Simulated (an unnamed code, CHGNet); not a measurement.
# Zinc-blende AlSb, formation enthalpy

Reference value: -0.260 ± 0.005 eV/atom (measured, 298 K, copied from a table, unchecked, no zero-point or thermal correction; as tabulated in Wang et al. (2021), doi:10.1038/s41598-021-94550-5).

**Question.** What do CHGNet-r²SCAN, LDA, PBE, r²SCAN, HSE06 give, and how far is each from the reference?

**Answer.** 
| level (code) | value (eV/atom) | difference (eV/atom) |
|---|---|---|
| CHGNet-r²SCAN (CHGNet) | -0.246 | +0.014 |
| LDA (unnamed code) | -0.151 | +0.109 |
| PBE (unnamed code) | -0.175 | +0.085 |
| r²SCAN (unnamed code) | -0.271 | -0.011 |
| HSE06 (unnamed code) | -0.290 | -0.030 |

With a margin of 0.050 eV/atom (twice that across the reference) picked here for doubts on the reference and the settings, and for temperature and zero-point motion, no single level can be called the closest. Within 0.1 eV/atom: CHGNet-r²SCAN, PBE, r²SCAN, HSE06. The least costly first-principles kind among them: DFT without exact exchange (PBE, r²SCAN).

The measured value isn't corrected to a static lattice, so vibrations enter the comparison.  Density-functional levels without +SOC have no spin–orbit coupling, which shifts binding energies of heavy elements. PBE: an element that serves as reference relaxed to a cell well above its measured volume. Each level is taken at its own relaxed cell. Cutoffs and k meshes differ between the levels. The unnamed code's density-functional and Hartree–Fock values are scalar-relativistic unless marked +SOC, with PAW data made under PBE.

Machine-learned potentials (CHGNet-r²SCAN) are trained on DFT data, which may include these solids.

Differences are worked out from the printed values.

The unnamed code is an electronic-structure program.
